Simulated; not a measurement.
Cu3Au (Cu3Au type, Pm-3m), the unnamed program at the r²SCAN level (PAW), all energies at zero smearing, with the estimated change up to a 700 eV cutoff added, with one set of potentials and settings (totals compare only within such a set). Cell of 4 atoms (3 Cu, 1 Au): -33059.072 eV.

```
element             reference phase  E (eV/atom)
-------  --------------------------  -----------
Cu       Fm-3m, 1 atoms in the cell   -6631.2549
Au       Fm-3m, 1 atoms in the cell  -13165.1381
```

Formation energy per atom, worked out: (-33059.072 − 3×(-6631.2549) − 1×(-13165.1381))/4 = -0.042 eV/atom (-4 kJ per mol of atoms), at 0 K, without zero-point energy or fitted corrections.

Measured, for comparison: ΔH_f (eV/atom) -0.07 [room temperature; 320 K; as given in Niraj K. Nepal, Santosh Adhikari, Jefferson E. Bates et al., Physical review. B. (2019), arXiv:1905.09348] against -0.04. The calculation is for a static lattice.

Symmetry was held in the r²SCAN relaxation. The run is not spin-polarised. The references are the lowest solids computed at this level, not always the standard phases. Spin–orbit coupling is left out wherever it is not named.

Potentials: the earlier of the program's two PAW sets. The files were generated under PBE; for other functionals the program regenerates the frozen cores, and for LDA and PBEsol the local potential too.
